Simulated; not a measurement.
# AlBSi (singlet): PBE, r2SCAN, PBE0, B3LYP, wB97M-V, B2PLYP, RPA-PBE over vertical spin and charge gaps, cc-pVTZ

How well do these functionals follow the top wave-function level for AlBSi (singlet) over vertical spin and charge gaps?

Method: cc-pVTZ, all electrons in the functionals, frozen cores in the correlation of double hybrids and RPA; program: unnamed code, Gaussian basis.

To be run: PBE, r2SCAN, PBE0, B3LYP, wB97M-V, B2PLYP, RPA-PBE, at charge 0, singlet; charge 0, triplet; charge 1, doublet.

6 further runs of the same task are left out: 2 for a known fault of the program, 4 set aside as unsound or not needed.

## Step 1: The geometry

The geometry is a PBE0/def2-TZVP stationary point (not a proven minimum).

3 atoms, charge 0, spin multiplicity 1.

Atoms are counted from 1 here; the program's logs count them from 0.

Bond lengths: Al1–B2 1.956 Å, Al1–Si3 2.412 Å, B2–Si3 1.863 Å. Angles: B2–Al1–Si3 49.2°, Al1–B2–Si3 78.3°, Al1–Si3–B2 52.6°.

No dispersion term is added; wB97M-V holds VV10 nonlocal correlation. B3LYP takes the VWN-RPA correlation.

The geometry shown and the zero of energy belong to the point charge 0, singlet. The yardstick, UCCSD(T), and other wave-function levels (R restricted, U unrestricted, valence and pair active spaces) come from earlier runs.

## Step 2: PBE, charge 0, singlet

Input file in.yaml:

```yaml
crystal:
  periodic: [false, false, false]
  atoms:
    - {symbol: Al, position_ang: [0.000000, -0.235516, 1.239346]}
    - {symbol: B, position_ang: [0.000000, 1.236586, -0.048093]}
    - {symbol: Si, position_ang: [0.000000, -0.249742, -1.172118]}
basis:
  gaussian: {orbitals: cc-pVTZ}
magnetization: {spin_polarized: true, initial_magnetization: 0}
hamiltonian: {xc: {name: PBE}}
output: {orbitals: {seedname: orbitals}}
```

Launch:

```sh
$ dft run in.yaml --threads 1 --pin off --events-out ev --progress --plain --max-ram 3968MiB --backend cpu
```

Log:

```text
Functional definition: PBE
  name "PBE"
  cite "Perdew, Burke & Ernzerhof, Phys. Rev. Lett. 77, 3865 (1996) doi:10.1103/PhysRevLett.77.3865"
  parent pbe
  parameter kappa = 0.804
  parameter beta = 0.06672455060314922
  exchange = pbe_x(kappa = kappa, mu = beta*pi^2/3)
  correlation = pbe_c(beta = beta)
760 factors; their error is unknown
mean field evaluation 1: about -15122.6704 eV, gradient 4.5e1 eV
mean field evaluation 2: about -15029.7458 eV, gradient 8.8e1 eV
mean field evaluation 4: about -15116.1054 eV, gradient 4.4e1 eV
mean field evaluation 8: about -15138.2960 eV, gradient 3.3e-1 eV
mean field evaluation 16: about -15138.2676 eV, gradient 2.6e-4 eV
mean field evaluation 32: about -15031.4960 eV, gradient 8.7e1 eV
mean field evaluation 64: about -15138.1971 eV, gradient 1.1e0 eV
mean field evaluation 96: about -15137.4804 eV, gradient 4.7e-1 eV
mean field evaluation 128: about -15138.0398 eV, gradient 1.6e0 eV
mean field -15138.35932296 eV, -556.3244439703 hartree, gradient 1.7e-5 eV, S^2 0.601814; 12 other end points of the search recorded, 0 dependent functions left out
reference -15138.35935179 eV, -556.3244450296 hartree; 16, 16 occupied and 82, 82 virtual orbitals, 760 factors
Total energy: -15138.35935179 eV, -556.3244450296 hartree
```

Wall time 15 s (1 thread of AMD EPYC 7R13, shared host).

From the report: ⟨S²⟩ of the determinant 0.602 (pure singlet: 0.00). The determinant is far from a pure spin state, so its energy mixes those of several spin states (harmless only where they are near-degenerate, as at dissociation).

## Step 3: PBE, charge 0, triplet

in.yaml, as its differences from that of step 2:

```diff
@@ -8,3 +8,3 @@
   gaussian: {orbitals: cc-pVTZ}
-magnetization: {spin_polarized: true, initial_magnetization: 0}
+magnetization: {spin_polarized: true, initial_magnetization: 2}
 hamiltonian: {xc: {name: PBE}}
```

Launch:

```sh
$ dft run in.yaml --threads 2 --pin off --events-out ev --progress --plain --max-ram 23808MiB --backend cuda --devices 0, --max-vram 18GiB
```

Log:

```text
Functional definition: PBE
  name "PBE"
  cite "Perdew, Burke & Ernzerhof, Phys. Rev. Lett. 77, 3865 (1996) doi:10.1103/PhysRevLett.77.3865"
  parent pbe
  parameter kappa = 0.804
  parameter beta = 0.06672455060314922
  exchange = pbe_x(kappa = kappa, mu = beta*pi^2/3)
  correlation = pbe_c(beta = beta)
760 factors; their error is unknown
mean field evaluation 1: about -15126.9008 eV, gradient 3.9e1 eV
mean field evaluation 2: about -15068.5962 eV, gradient 6.4e1 eV
mean field evaluation 4: about -15134.6558 eV, gradient 2.0e1 eV
mean field evaluation 8: about -15138.1966 eV, gradient 2.1e-1 eV
mean field evaluation 16: about -15138.1676 eV, gradient 5.4e-4 eV
mean field evaluation 32: about -15137.5266 eV, gradient 4.3e-4 eV
mean field evaluation 64: about -15138.1612 eV, gradient 5.5e-1 eV
mean field -15138.16760419 eV, -556.3173984354 hartree, gradient 4.0e-5 eV, S^2 2.015819; 7 other end points of the search recorded, 0 dependent functions left out
reference -15138.16763387 eV, -556.3173995263 hartree; 17, 15 occupied and 81, 83 virtual orbitals, 760 factors
Total energy: -15138.16763387 eV, -556.3173995263 hartree
```

Wall time 2.5 s (1 × H100 (card shared with other runs) with 2 threads of AMD EPYC 7R13, shared host); peak host memory 0.78 GiB.

From the report: ⟨S²⟩ of the determinant 2.016 (pure triplet: 2.00).

From charge 0, singlet: +18.5 kJ/mol.

## Step 4: PBE, charge 1, doublet

in.yaml, as its differences from that of step 3:

```diff
@@ -8,3 +8,4 @@
   gaussian: {orbitals: cc-pVTZ}
-magnetization: {spin_polarized: true, initial_magnetization: 2}
+total_charge: 1
+magnetization: {spin_polarized: true, initial_magnetization: 1}
 hamiltonian: {xc: {name: PBE}}
```

Same command.

Log, shortened:

```text
Functional definition: PBE
  name "PBE"
  cite "Perdew, Burke & Ernzerhof, Phys. Rev. Lett. 77, 3865 (1996) doi:10.1103/PhysRevLett.77.3865"
  parent pbe
[...]
760 factors; their error is unknown
[...]
mean field -15130.43440902 eV, -556.0332087549 hartree, gradient 4.7e-6 eV, S^2 0.769002; 14 other end points of the search recorded, 0 dependent functions left out
reference -15130.43444223 eV, -556.0332099750 hartree; 16, 15 occupied and 82, 83 virtual orbitals, 760 factors
Total energy: -15130.43444223 eV, -556.0332099750 hartree
```

Run time: 3.6 s. Hardware: 1 × H100 (card shared with other runs) with 2 threads of AMD EPYC 7R13, shared host; peak host memory 0.78 GiB.

From the report: ⟨S²⟩ of the determinant 0.769 (pure doublet: 0.75).

From charge 0, singlet: +764.6 kJ/mol.

## Step 5: r2SCAN, charge 0, singlet

in.yaml, as its differences from that of step 4:

```diff
@@ -8,5 +8,3 @@
   gaussian: {orbitals: cc-pVTZ}
-total_charge: 1
-magnetization: {spin_polarized: true, initial_magnetization: 1}
-hamiltonian: {xc: {name: PBE}}
-output: {orbitals: {seedname: orbitals}}
+magnetization: {spin_polarized: true, initial_magnetization: 0}
+hamiltonian: {xc: {name: r2SCAN}}
```

Launch:

```sh
$ dft run in.yaml --threads 1 --pin off --events-out ev --progress --plain --max-ram 3968MiB --backend cpu
```

Log, shortened:

```text
Functional definition: r2SCAN
  name "r2SCAN"
  cite "Furness, Kaplan, Ning, Perdew & Sun, J. Phys. Chem. Lett. 11, 8208 (2020) doi:10.1021/acs.jpclett.0c02405"
  cite "Furness, Kaplan, Ning, Perdew & Sun, J. Phys. Chem. Lett. 11, 9248 (2020) doi:10.1021/acs.jpclett.0c03077"
  parent r2scan
[...]
760 factors; their error is unknown
[...]
mean field -15145.08887516 eV, -556.5717504523 hartree, gradient 3.4e-5 eV, S^2 0.792414; 14 other end points of the search recorded, 0 dependent functions left out
reference -15145.08888783 eV, -556.5717509178 hartree; 16, 16 occupied and 82, 82 virtual orbitals, 760 factors
Total energy: -15145.08888783 eV, -556.5717509178 hartree
```

Wall time 38 s (1 thread of AMD EPYC 7R13, shared host); peak memory 0.29 GiB.

From the report: ⟨S²⟩ of the determinant 0.792 (pure singlet: 0.00). The determinant is far from a pure spin state, so its energy mixes those of several spin states (harmless only where they are near-degenerate, as at dissociation).

## Step 6: r2SCAN, charge 0, triplet

in.yaml, as its differences from that of step 5:

```diff
@@ -8,3 +8,3 @@
   gaussian: {orbitals: cc-pVTZ}
-magnetization: {spin_polarized: true, initial_magnetization: 0}
+magnetization: {spin_polarized: true, initial_magnetization: 2}
 hamiltonian: {xc: {name: r2SCAN}}
```

Launch:

```sh
$ dft run in.yaml --threads 2 --pin off --events-out ev --progress --plain --max-ram 23808MiB --backend cuda --devices 0, --max-vram 18GiB
```

Log, shortened:

```text
Functional definition: r2SCAN
  name "r2SCAN"
  cite "Furness, Kaplan, Ning, Perdew & Sun, J. Phys. Chem. Lett. 11, 8208 (2020) doi:10.1021/acs.jpclett.0c02405"
  cite "Furness, Kaplan, Ning, Perdew & Sun, J. Phys. Chem. Lett. 11, 9248 (2020) doi:10.1021/acs.jpclett.0c03077"
  parent r2scan
[...]
760 factors; their error is unknown
[...]
mean field -15144.95897953 eV, -556.5669768757 hartree, gradient 2.7e-5 eV, S^2 2.050611; 8 other end points of the search recorded, 0 dependent functions left out
reference -15144.95899239 eV, -556.5669773483 hartree; 17, 15 occupied and 81, 83 virtual orbitals, 760 factors
Total energy: -15144.95899239 eV, -556.5669773483 hartree
```

Run time: 3.2 s. Hardware: 1 × H100 (card shared with other runs) with 2 threads of AMD EPYC 7R13, shared host; peak host memory 0.8 GiB.

From the report: ⟨S²⟩ of the determinant 2.051 (pure triplet: 2.00).

From charge 0, singlet: +12.5 kJ/mol.

## Step 7: r2SCAN, charge 1, doublet

in.yaml, as its differences from that of step 6:

```diff
@@ -8,3 +8,4 @@
   gaussian: {orbitals: cc-pVTZ}
-magnetization: {spin_polarized: true, initial_magnetization: 2}
+total_charge: 1
+magnetization: {spin_polarized: true, initial_magnetization: 1}
 hamiltonian: {xc: {name: r2SCAN}}
```

Same command.

Log, shortened:

```text
Functional definition: r2SCAN
  name "r2SCAN"
  cite "Furness, Kaplan, Ning, Perdew & Sun, J. Phys. Chem. Lett. 11, 8208 (2020) doi:10.1021/acs.jpclett.0c02405"
  cite "Furness, Kaplan, Ning, Perdew & Sun, J. Phys. Chem. Lett. 11, 9248 (2020) doi:10.1021/acs.jpclett.0c03077"
  parent r2scan
[...]
760 factors; their error is unknown
[...]
mean field -15137.06259153 eV, -556.2767899690 hartree, gradient 5.7e-6 eV, S^2 0.819187; 19 other end points of the search recorded, 0 dependent functions left out
reference -15137.06260590 eV, -556.2767904972 hartree; 16, 15 occupied and 82, 83 virtual orbitals, 760 factors
Total energy: -15137.06260590 eV, -556.2767904972 hartree
```

Run time: 6.5 s. Hardware: 1 × H100 (card shared with other runs) with 2 threads of AMD EPYC 7R13, shared host; peak host memory 0.81 GiB.

From the report: ⟨S²⟩ of the determinant 0.819 (pure doublet: 0.75).

From charge 0, singlet: +774.4 kJ/mol.

## Step 8: PBE0, charge 0, singlet

in.yaml, as its differences from that of step 7:

```diff
@@ -8,4 +8,4 @@
   gaussian: {orbitals: cc-pVTZ}
-total_charge: 1
-magnetization: {spin_polarized: true, initial_magnetization: 1}
-hamiltonian: {xc: {name: r2SCAN}}
+magnetization: {spin_polarized: true, initial_magnetization: 0}
+hamiltonian: {xc: {name: PBE0}}
+output: {orbitals: {seedname: orbitals}}
```

Launch:

```sh
$ dft run in.yaml --threads 1 --pin off --events-out ev --progress --plain --max-ram 3968MiB --backend cpu
```

Log, shortened:

```text
Functional definition: PBE0
  name "PBE0"
  cite "Adamo & Barone, J. Chem. Phys. 110, 6158 (1999) doi:10.1063/1.478522"
  cite "Perdew, Burke & Ernzerhof, Phys. Rev. Lett. 77, 3865 (1996) doi:10.1103/PhysRevLett.77.3865"
  parent pbe
[...]
781 factors; their error is unknown
[...]
mean field -15139.51864204 eV, -556.3670481608 hartree, gradient 7.3e-6 eV, S^2 0.779129; 9 other end points of the search recorded, 0 dependent functions left out
reference -15139.51866396 eV, -556.3670489662 hartree; 16, 16 occupied and 82, 82 virtual orbitals, 781 factors
Total energy: -15139.51866396 eV, -556.3670489662 hartree
```

Wall time 14 s (1 thread of AMD EPYC 7R13, shared host); peak memory 0.27 GiB.

From the report: ⟨S²⟩ of the determinant 0.779 (pure singlet: 0.00). The determinant is far from a pure spin state, so its energy mixes those of several spin states (harmless only where they are near-degenerate, as at dissociation).

## Step 9: PBE0, charge 0, triplet

in.yaml, as its differences from that of step 8:

```diff
@@ -8,3 +8,3 @@
   gaussian: {orbitals: cc-pVTZ}
-magnetization: {spin_polarized: true, initial_magnetization: 0}
+magnetization: {spin_polarized: true, initial_magnetization: 2}
 hamiltonian: {xc: {name: PBE0}}
```

Launch:

```sh
$ dft run in.yaml --threads 2 --pin off --events-out ev --progress --plain --max-ram 23808MiB --backend cuda --devices 0, --max-vram 18GiB
```

Log:

```text
Functional definition: PBE0
  name "PBE0"
  cite "Adamo & Barone, J. Chem. Phys. 110, 6158 (1999) doi:10.1063/1.478522"
  cite "Perdew, Burke & Ernzerhof, Phys. Rev. Lett. 77, 3865 (1996) doi:10.1103/PhysRevLett.77.3865"
  parent pbe
  parameter a = 0.25
  parameter kappa = 0.804
  parameter beta = 0.06672455060314922
  exchange = (1 - a)*pbe_x(kappa = kappa, mu = beta*pi^2/3) + a*exact_x
  correlation = pbe_c(beta = beta)
781 factors; their error is unknown
mean field evaluation 1: about -15133.6168 eV, gradient 2.8e1 eV
mean field evaluation 2: about -15119.0544 eV, gradient 4.4e1 eV
mean field evaluation 4: about -15139.0991 eV, gradient 5.4e0 eV
mean field evaluation 8: about -15139.3510 eV, gradient 1.1e-1 eV
mean field evaluation 16: about -15139.4035 eV, gradient 2.5e-3 eV
mean field evaluation 32: about -15139.2128 eV, gradient 1.5e0 eV
mean field -15139.40354548 eV, -556.3628184402 hartree, gradient 2.0e-5 eV, S^2 2.031702; 4 other end points of the search recorded, 0 dependent functions left out
reference -15139.40356785 eV, -556.3628192621 hartree; 17, 15 occupied and 81, 83 virtual orbitals, 781 factors
Total energy: -15139.40356785 eV, -556.3628192621 hartree
```

It took 2.2 s on 1 × H100 (card shared with other runs) with 2 threads of AMD EPYC 7R13, shared host; peak host memory 0.8 GiB.

From the report: ⟨S²⟩ of the determinant 2.032 (pure triplet: 2.00).

From charge 0, singlet: +11.1 kJ/mol.

## Step 10: PBE0, charge 1, doublet

in.yaml, as its differences from that of step 9:

```diff
@@ -8,3 +8,4 @@
   gaussian: {orbitals: cc-pVTZ}
-magnetization: {spin_polarized: true, initial_magnetization: 2}
+total_charge: 1
+magnetization: {spin_polarized: true, initial_magnetization: 1}
 hamiltonian: {xc: {name: PBE0}}
```

Launched as before.

Log:

```text
Functional definition: PBE0
  name "PBE0"
  cite "Adamo & Barone, J. Chem. Phys. 110, 6158 (1999) doi:10.1063/1.478522"
  cite "Perdew, Burke & Ernzerhof, Phys. Rev. Lett. 77, 3865 (1996) doi:10.1103/PhysRevLett.77.3865"
  parent pbe
  parameter a = 0.25
  parameter kappa = 0.804
  parameter beta = 0.06672455060314922
  exchange = (1 - a)*pbe_x(kappa = kappa, mu = beta*pi^2/3) + a*exact_x
  correlation = pbe_c(beta = beta)
781 factors; their error is unknown
mean field evaluation 1: about -15119.6418 eV, gradient 4.0e1 eV
mean field evaluation 2: about -15086.4656 eV, gradient 6.1e1 eV
mean field evaluation 4: about -15129.4729 eV, gradient 1.5e1 eV
mean field evaluation 8: about -15131.4781 eV, gradient 1.5e-1 eV
mean field evaluation 16: about -15131.5312 eV, gradient 5.6e-3 eV
mean field evaluation 32: about -15131.5312 eV, gradient 3.5e-5 eV
mean field -15131.53118388 eV, -556.0735144875 hartree, gradient 6.6e-6 eV, S^2 0.785994; 5 other end points of the search recorded, 0 dependent functions left out
reference -15131.53120890 eV, -556.0735154069 hartree; 16, 15 occupied and 82, 83 virtual orbitals, 781 factors
Total energy: -15131.53120890 eV, -556.0735154069 hartree
```

It took 2.3 s on 1 × H100 (card shared with other runs) with 2 threads of AMD EPYC 7R13, shared host; peak host memory 0.8 GiB.

From the report: ⟨S²⟩ of the determinant 0.786 (pure doublet: 0.75).

From charge 0, singlet: +770.7 kJ/mol.

## Step 11: B3LYP, charge 0, singlet

in.yaml, as its differences from that of step 10:

```diff
@@ -8,5 +8,3 @@
   gaussian: {orbitals: cc-pVTZ}
-total_charge: 1
-magnetization: {spin_polarized: true, initial_magnetization: 1}
-hamiltonian: {xc: {name: PBE0}}
-output: {orbitals: {seedname: orbitals}}
+magnetization: {spin_polarized: true, initial_magnetization: 0}
+hamiltonian: {xc: {name: B3LYP}}
```

Launch:

```sh
$ dft run in.yaml --threads 1 --pin off --events-out ev --progress --plain --max-ram 3968MiB --backend cpu
```

Log, shortened:

```text
Functional definition: B3LYP
  name "B3LYP"
  cite "Stephens, Devlin, Chabalowski & Frisch, J. Phys. Chem. 98, 11623 (1994) doi:10.1021/j100096a001"
  cite "Becke, Phys. Rev. A 38, 3098 (1988) doi:10.1103/PhysRevA.38.3098"
  cite "Lee, Yang & Parr, Phys. Rev. B 37, 785 (1988) doi:10.1103/PhysRevB.37.785"
  cite "Vosko, Wilk & Nusair, Can. J. Phys. 58, 1200 (1980) doi:10.1139/p80-159"
[...]
781 factors; their error is unknown
[...]
mean field -15147.87429806 eV, -556.6741128558 hartree, gradient 2.5e-5 eV, S^2 0.664995; 8 other end points of the search recorded, 0 dependent functions left out
reference -15147.87448349 eV, -556.6741196700 hartree; 16, 16 occupied and 82, 82 virtual orbitals, 781 factors
Total energy: -15147.87448349 eV, -556.6741196700 hartree
```

Run time: 14 s. Hardware: 1 thread of AMD EPYC 7R13, shared host; peak memory 0.28 GiB.

From the report: ⟨S²⟩ of the determinant 0.665 (pure singlet: 0.00). The determinant is far from a pure spin state, so its energy mixes those of several spin states (harmless only where they are near-degenerate, as at dissociation).

## Step 12: B3LYP, charge 0, triplet

in.yaml, as its differences from that of step 11:

```diff
@@ -8,3 +8,3 @@
   gaussian: {orbitals: cc-pVTZ}
-magnetization: {spin_polarized: true, initial_magnetization: 0}
+magnetization: {spin_polarized: true, initial_magnetization: 2}
 hamiltonian: {xc: {name: B3LYP}}
```

Launch:

```sh
$ dft run in.yaml --threads 2 --pin off --events-out ev --progress --plain --max-ram 23808MiB --backend cuda --devices 0, --max-vram 18GiB
```

Log, shortened:

```text
Functional definition: B3LYP
  name "B3LYP"
  cite "Stephens, Devlin, Chabalowski & Frisch, J. Phys. Chem. 98, 11623 (1994) doi:10.1021/j100096a001"
  cite "Becke, Phys. Rev. A 38, 3098 (1988) doi:10.1103/PhysRevA.38.3098"
  cite "Lee, Yang & Parr, Phys. Rev. B 37, 785 (1988) doi:10.1103/PhysRevB.37.785"
  cite "Vosko, Wilk & Nusair, Can. J. Phys. 58, 1200 (1980) doi:10.1139/p80-159"
[...]
781 factors; their error is unknown
[...]
mean field -15147.71959990 eV, -556.6684278032 hartree, gradient 1.7e-5 eV, S^2 2.019277; 3 other end points of the search recorded, 0 dependent functions left out
reference -15147.71978523 eV, -556.6684346141 hartree; 17, 15 occupied and 81, 83 virtual orbitals, 781 factors
Total energy: -15147.71978523 eV, -556.6684346141 hartree
```

It took 2.2 s on 1 × H100 (card shared with other runs) with 2 threads of AMD EPYC 7R13, shared host; peak host memory 0.8 GiB.

From the report: ⟨S²⟩ of the determinant 2.019 (pure triplet: 2.00).

From charge 0, singlet: +14.9 kJ/mol.

## Step 13: B3LYP, charge 1, doublet

in.yaml, as its differences from that of step 12:

```diff
@@ -8,3 +8,4 @@
   gaussian: {orbitals: cc-pVTZ}
-magnetization: {spin_polarized: true, initial_magnetization: 2}
+total_charge: 1
+magnetization: {spin_polarized: true, initial_magnetization: 1}
 hamiltonian: {xc: {name: B3LYP}}
```

Same command.

Log, shortened:

```text
Functional definition: B3LYP
  name "B3LYP"
  cite "Stephens, Devlin, Chabalowski & Frisch, J. Phys. Chem. 98, 11623 (1994) doi:10.1021/j100096a001"
  cite "Becke, Phys. Rev. A 38, 3098 (1988) doi:10.1103/PhysRevA.38.3098"
  cite "Lee, Yang & Parr, Phys. Rev. B 37, 785 (1988) doi:10.1103/PhysRevB.37.785"
  cite "Vosko, Wilk & Nusair, Can. J. Phys. 58, 1200 (1980) doi:10.1139/p80-159"
[...]
781 factors; their error is unknown
[...]
mean field -15139.94362508 eV, -556.3826659994 hartree, gradient 7.1e-6 eV, S^2 0.772383; 7 other end points of the search recorded, 0 dependent functions left out
reference -15139.94382221 eV, -556.3826732436 hartree; 16, 15 occupied and 82, 83 virtual orbitals, 781 factors
Total energy: -15139.94382221 eV, -556.3826732436 hartree
```

Wall time 2.8 s (1 × H100 (card shared with other runs) with 2 threads of AMD EPYC 7R13, shared host); peak host memory 0.8 GiB.

From the report: ⟨S²⟩ of the determinant 0.772 (pure doublet: 0.75).

From charge 0, singlet: +765.2 kJ/mol.

## Step 14: wB97M-V, charge 0, singlet

in.yaml, as its differences from that of step 13:

```diff
@@ -8,4 +8,4 @@
   gaussian: {orbitals: cc-pVTZ}
-total_charge: 1
-magnetization: {spin_polarized: true, initial_magnetization: 1}
-hamiltonian: {xc: {name: B3LYP}}
+magnetization: {spin_polarized: true, initial_magnetization: 0}
+hamiltonian: {xc: {name: wB97M-V}}
+output: {orbitals: {seedname: orbitals}}
```

Launch:

```sh
$ dft run in.yaml --threads 1 --pin off --events-out ev --progress --plain --max-ram 3968MiB --backend cpu
```

Log, shortened:

```text
Functional definition: wB97M-V
  name "wB97M-V"
  cite "Mardirossian & Head-Gordon, J. Chem. Phys. 144, 214110 (2016) doi:10.1063/1.4952647"
  cite "Becke, J. Chem. Phys. 107, 8554 (1997) doi:10.1063/1.475007"
  cite "Vydrov & Van Voorhis, J. Chem. Phys. 133, 244103 (2010) doi:10.1063/1.3521275"
  # Of w^i u^j: cxij and so on, Table III.
[...]
  gx(w, u) = 1 - cx + cx01*u + cx10*w
  gss(w, u) = css00 + css04*u^4 + css10*w + css20*w^2 + css43*w^4*u^3
  gos(w, u) = cos00 + cos10*w + (cos20 + cos21*u)*w^2 + (cos60 + cos61*u)*w^6
[...]
      + integral(e_c_pw_mod_opposite_spin*gos(b97_w_opposite, b97_u_opposite)) + vv10(b, c)
769 factors; their error is unknown
154 factors; integrals over basis functions are off by at most 3.5e-5 eV
[...]
mean field -15145.53849603 eV, -556.5882737143 hartree, gradient 1.1e-5 eV, S^2 0.314039; 6 other end points of the search recorded, 0 dependent functions left out
reference -15145.53852894 eV, -556.5882749238 hartree; 16, 16 occupied and 82, 82 virtual orbitals, 769 factors
Total energy: -15145.53852894 eV, -556.5882749238 hartree
```

It took 43 s on 1 thread of AMD EPYC 7R13, shared host; peak memory 0.41 GiB.

From the report: ⟨S²⟩ of the determinant 0.314 (pure singlet: 0.00).

(Continued in part 2 of 2.)
